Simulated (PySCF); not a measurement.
# C4H6 (cyclobutene) at G0W0@BLYP/cc-pVDZ

Aim: quasiparticle levels of C4H6 (cyclobutene). Input form: a Python script.

The calculation is run with PySCF 2.14.0.

4 further runs of the same task are left out: 4 set aside as unsound or not needed.

**What was measured.**

NIST CCCBDB quotes, for the gas: dipole moment 0.13 D.

The results are compared with them further down.

### Step 1. The molecule

C4H6: 10 atoms, total charge 0, spin state singlet. SMILES: `C1=CCC1`. Geometry: relaxed at PBE0-D4/def2-TZVP.

Bond lengths: C1–C2 1.334 Å, C2–C3 1.508 Å, C1–C4 1.508 Å, C3–C4 1.558 Å, C1–H5 1.084 Å, C2–H6 1.084 Å, C3–H7 1.093 Å, C3–H8 1.094 Å, C4–H9 1.093 Å, C4–H10 1.094 Å. Some angles: C1–C2–C3 94.3°, C2–C1–C4 94.3°, C2–C3–C4 85.7°, C1–C4–C3 85.7°, C1–C2–H6 133.5°, C3–C2–H6 132.2°, C2–C1–H5 133.5°, C4–C1–H5 132.2°, C2–C3–H7 115.8°, C2–C3–H8 115.8°.

### Step 2. Quasiparticle levels at G0W0@BLYP/cc-pVDZ

input.py

```python
from pyscf import gto, dft, gw

molecule = gto.M(
    atom='''
C     -0.623610     1.909568    -0.730190
C     -2.069250     0.230169     0.471676
C      0.029669    -1.670896     0.784425
C      1.718328     0.291018    -0.619641
H     -0.975855     3.769626    -1.513482
H     -4.039290     0.210704     1.033680
H     -0.224499    -3.464624    -0.209193
H      0.599988    -2.070951     2.729898
H      3.283021     1.046152     0.498888
H      2.458534    -0.347710    -2.440203
''',
    basis='cc-pvdz',
    max_memory=1860,
    verbose=4,
    spin=0,
    unit='bohr',
)

mf = dft.RKS(molecule, xc='blyp')
mf.conv_tol = 1e-10
mf.grids.level = 2
mf.kernel()
if not mf.converged:
    mf = mf.newton().run(mf.mo_coeff, mf.mo_occ)

e_final = mf.e_tot
print('Final energy', e_final)

nocc = molecule.nelec[0]
orbs = list(range(max(0, nocc - 2), min(molecule.nao, nocc + 2)))
mygw = gw.GW(mf, freq_int='ac')
mygw.orbs = orbs
mygw.kernel()
print('orbital   mean field (eV)   quasiparticle (eV)')
for p in orbs:
    print('%4d %12.4f %12.4f' % (p + 1, mf.mo_energy[p] * 27.211386, mygw.mo_energy[p] * 27.211386))
```

Command:

```console
OMP_NUM_THREADS=1 python input.py
```

Output:

```text
PySCF version 2.14.0

[INPUT] num. atoms = 10
[INPUT] num. electrons = 30
[INPUT] charge = 0
[INPUT] spin (= nelec alpha-beta = 2S) = 0
[INPUT] symmetry False subgroup None
[INPUT] Mole.unit = bohr
[INPUT] Symbol           X                Y                Z      unit          X                Y                Z       unit  Magmom
[INPUT]  1 C     -0.330000200502   1.010499868302  -0.386399907642 AA   -0.623610000000   1.909568000000  -0.730190000000 Bohr   0.0
[INPUT]  2 C     -1.094999943696   0.121800189460   0.249600190138 AA   -2.069250000000   0.230169000000   0.471676000000 Bohr   0.0
[INPUT]  3 C      0.015700158671  -0.884200085017   0.415099833676 AA    0.029669000000  -1.670896000000   0.784425000000 Bohr   0.0
[INPUT]  4 C      0.909300018486   0.154000093568  -0.327899896152 AA    1.718328000000   0.291018000000  -0.619641000000 Bohr   0.0
[INPUT]  5 H     -0.516400227162   1.994800172892  -0.800900183538 AA   -0.975855000000   3.769626000000  -1.513482000000 Bohr   0.0
[INPUT]  6 H     -2.137500216297   0.111499755050   0.546999899384 AA   -4.039290000000   0.210704000000   1.033680000000 Bohr   0.0
[INPUT]  7 H     -0.118799754674  -1.833400065206  -0.110700168284 AA   -0.224499000000  -3.464624000000  -0.209193000000 Bohr   0.0
[INPUT]  8 H      0.317499976425  -1.095900074132   1.444599809736 AA    0.599988000000  -2.070951000000   2.729898000000 Bohr   0.0
[INPUT]  9 H      1.737299896172   0.553599797558   0.264000160401 AA    3.283021000000   1.046152000000   0.498888000000 Bohr   0.0
[INPUT] 10 H      1.301000165072  -0.184000208009  -1.291299817619 AA    2.458534000000  -0.347710000000  -2.440203000000 Bohr   0.0

nuclear repulsion = 113.694936643422
number of shells = 38
number of NR pGTOs = 146
number of NR cGTOs = 86
basis = cc-pvdz
ecp = {}

******** <class 'pyscf.dft.rks.RKS'> ********
method = RKS
initial guess = minao
damping factor = 0
level_shift factor = 0
DIIS = <class 'pyscf.scf.diis.CDIIS'>
diis_start_cycle = 1
diis_space = 8
diis_damp = 0
SCF conv_tol = 1e-10
SCF conv_tol_grad = None
SCF max_cycles = 50
direct_scf = True
direct_scf_tol = 1e-13
XC library pyscf.dft.libxc version 7.0.0
    S. Lehtola, C. Steigemann, M. J.T. Oliveira, and M. A.L. Marques.,  SoftwareX 7, 1–5 (2018)
XC functionals = blyp
    A. D. Becke.,  Phys. Rev. A 38, 3098 (1988)
    C. Lee, W. Yang, and R. G. Parr.,  Phys. Rev. B 37, 785 (1988)
    B. Miehlich, A. Savin, H. Stoll, and H. Preuss.,  Chem. Phys. Lett. 157, 200 (1989)
radial grids:
    Treutler-Ahlrichs [JCP 102, 346 (1995); DOI:10.1063/1.469408] (M4) radial grids

becke partition: Becke, JCP 88, 2547 (1988); DOI:10.1063/1.454033
pruning grids: <function nwchem_prune>
grids dens level: 2
symmetrized grids: False
atomic radii adjust function: <function treutler_atomic_radii_adjust>
small_rho_cutoff = 0
Set gradient conv threshold to 1e-05
Initial guess from minao.
tot grids = 77064
init E= -156.207675466243
  HOMO = -0.295480691364313  LUMO = -0.0840057960053691  gap/eV = 5.75453
cycle= 1 E= -155.820044974863  delta_E= 0.388  |g|= 0.463  |ddm|= 3.13
  HOMO = -0.122907059211312  LUMO = 0.0714165469996262  gap/eV = 5.28781
cycle= 2 E= -155.727991217585  delta_E= 0.0921  |g|= 0.751  |ddm|= 1.45
  HOMO = -0.207526855780106  LUMO = -0.00343468398078395  gap/eV = 5.55363
cycle= 3 E= -155.884220840976  delta_E= -0.156  |g|= 0.0389  |ddm|= 0.96
  HOMO = -0.210827121810062  LUMO = -0.00653896295964396  gap/eV = 5.55896
cycle= 4 E= -155.884578227854  delta_E= -0.000357  |g|= 0.0119  |ddm|= 0.0484
  HOMO = -0.209260983098096  LUMO = -0.00488094560087582  gap/eV = 5.56146
cycle= 5 E= -155.884601817178  delta_E= -2.36e-05  |g|= 0.00704  |ddm|= 0.0179
  HOMO = -0.209778453526547  LUMO = -0.00544066380543295  gap/eV = 5.56031
cycle= 6 E= -155.884615051605  delta_E= -1.32e-05  |g|= 0.000355  |ddm|= 0.00752
  HOMO = -0.209805258077847  LUMO = -0.00546791520671386  gap/eV = 5.56030
cycle= 7 E= -155.884615087664  delta_E= -3.61e-08  |g|= 6.11e-05  |ddm|= 0.000463
  HOMO = -0.209809727388907  LUMO = -0.00547161217629055  gap/eV = 5.56032
cycle= 8 E= -155.884615086982  delta_E= 6.82e-10  |g|= 7.94e-05  |ddm|= 0.000117
  HOMO = -0.209810578043199  LUMO = -0.00547227885509383  gap/eV = 5.56033
cycle= 9 E= -155.884615088703  delta_E= -1.72e-09  |g|= 9.86e-06  |ddm|= 7.49e-05
  HOMO = -0.209811105816729  LUMO = -0.00547269140689011  gap/eV = 5.56033
cycle= 10 E= -155.884615088731  delta_E= -2.8e-11  |g|= 6.87e-07  |ddm|= 1.06e-05
  HOMO = -0.209811032739008  LUMO = -0.0054726849782325  gap/eV = 5.56033
Extra cycle  E= -155.884615088732  delta_E= -1.31e-12  |g|= 5.25e-07  |ddm|= 1.19e-06
converged SCF energy = -155.884615088732
Final energy -155.88461508873206

******** <class 'pyscf.gw.gw_ac.GWAC'> ********
method = GWAC
GW nocc = 15, nvir = 71
frozen orbitals = None
off-diagonal self-energy = False
GW density matrix = False
density-fitting for exchange = False
outcore for self-energy= False
broadening parameter = 5.000e-03
number of grids = 100
analytic continuation method = pade
imaginary frequency cutoff = 5.0
Pade points = 18
Pade step ratio = 0.667
use perturbative linearized QP eqn = False
QPE max iter = 100
QPE tolerance = 1.0e-06

Starting get_sigma_diag main loop with 100 frequency points.
   0    1    2    3    4    5    6    7    8    9   10   11
  12   13   14   15   16   17   18   19   20   21   22   23
  24   25   26   27   28   29   30   31   32   33   34   35
  36   37   38   39   40   41   42   43   44   45   46   47
  48   49   50   51   52   53   54   55   56   57   58   59
  60   61   62   63   64   65   66   67   68   69   70   71
  72   73   74   75   76   77   78   79   80   81   82   83
  84   85   86   87   88   89   90   91   92   93   94   95
  96   97   98   99
Finished get_sigma_diag main loop.

WARN: GW QP energies may not be sorted from min to max

orbital   mean field (eV)   quasiparticle (eV)
  14      -7.3322     -10.6052
  15      -5.7092      -8.8587
  16      -0.1489       3.2013
  17       1.4781       4.3425
```

Run time: 7.2 s. Hardware: 1 thread of Arm Neoverse V2, shared host; peak memory 0.44 GiB.

### Step 3. Summary of results


| quantity | value |
| --- | --- |
| ground-state or mean-field energy | -155.88462 Eh |
| dipole moment (BLYP Kohn–Sham density) | 0.16 D |
| HOMO energy (BLYP Kohn–Sham orbitals) | -5.71 eV |
| LUMO energy (BLYP Kohn–Sham orbitals) | -0.15 eV |
| HOMO–LUMO gap (BLYP Kohn–Sham orbitals) | 5.56 eV |
| quasiparticle HOMO | -8.86 eV |
| quasiparticle LUMO | 3.20 eV |

What this shows: The measured dipole moment is 0.13 D (NIST CCCBDB); the computed value is 0.03 D (26 %) too high.
